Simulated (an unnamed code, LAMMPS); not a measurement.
## Ladder of methods for the high-frequency dielectric constant of rock-salt NaI

Reference value: 3.01 (measured, 297 K, copied from a table, unchecked, long-wavelength limit of the electronic terms of a dispersion formula fitted to measured refractive indices over 0.25-40.0 um; lattice terms left out; as tabulated in Li (1976), doi:10.1063/1.555536).

Question: What do ionic model catlow1977, LDA, PBE, PBEsol, r²SCAN give, and how far is each from the reference?

Answer: 
```csv
level (code),value,cell (Å³/atom),difference (%)
"ionic model catlow1977 (shell model, LAMMPS)",3.06,32.15,+1.7
LDA (unnamed code),3.63 ± 0.008,30.66,+21
PBE (unnamed code),3.33 ± 0.007,34.80,+10.6
PBEsol (unnamed code),3.48 ± 0.008,32.82,+15.6
r²SCAN (unnamed code),3.16,33.71,+5.0
```

Once the reference is moved by up to 10.0 % (a margin picked here for doubts on the reference and the settings, and for temperature and zero-point motion) and values within 1.7 % count as equal, the nearest can be ionic model catlow1977 (+1.7 %), r²SCAN (+5.0 %) or PBE (+10.6 %). Farthest off among them: LDA (+21 %).

The reference isn't brought to a static lattice, while the calculations are for one, so the differences are not the levels' errors alone.  A ± on a computed value is a rough bar: the spread of its extrapolation, a floor set from checks against published values, or a statistical error. Each level is taken at its own relaxed cell. Cutoffs differ between the levels. The unnamed code's density-functional and Hartree–Fock values are scalar-relativistic unless marked +SOC, with PAW data made under PBE.

Empirical potentials (ionic model catlow1977) are fitted to chosen data: where that held the value shown, agreement is built in, and what lay outside the fit can be far off.

Differences are worked out from the printed values.

The unnamed code is an electronic-structure program.
